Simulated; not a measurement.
System: rock-salt BaO. Method: r²SCANh (PAW).

Settings: plane-wave cutoff 520 eV, 8×8×8 k mesh, Fermi–Dirac smearing 0.01 eV, scalar-relativistic PAW data made under PBE.

Results at a series of volumes:

```csv
V (Å³/atom),E − E_lowest (meV/atom),P (GPa)
20.128,14.10,4.47
20.788,1.90,1.54
21.187,0.00,0.01
21.717,3.03,-1.80
22.246,11.65,-3.37
```

**Question.** Estimate the bulk modulus and its pressure derivative from these points.

**Answer.** V0 = 21.189 Å³/atom, B0 = 77.3 GPa, B′ = 4.5 (fit to the energies at full precision).

Measured, for comparison: bulk modulus 74.1 GPa, equilibrium volume per atom 21.25 Å³/atom (300 K, not corrected to a static lattice; as tabulated in Santana et al. (2016), arXiv:1608.06321). Computed (rounded) less measured: bulk modulus +4 %, equilibrium volume per atom -0.3 %. A static lattice is as a rule a little smaller and stiffer than an uncorrected measurement, which narrows the difference in the bulk modulus and would widen misses of the other sign.

Spin–orbit coupling is not included.

The computed numbers hold no vibrational or temperature effects.
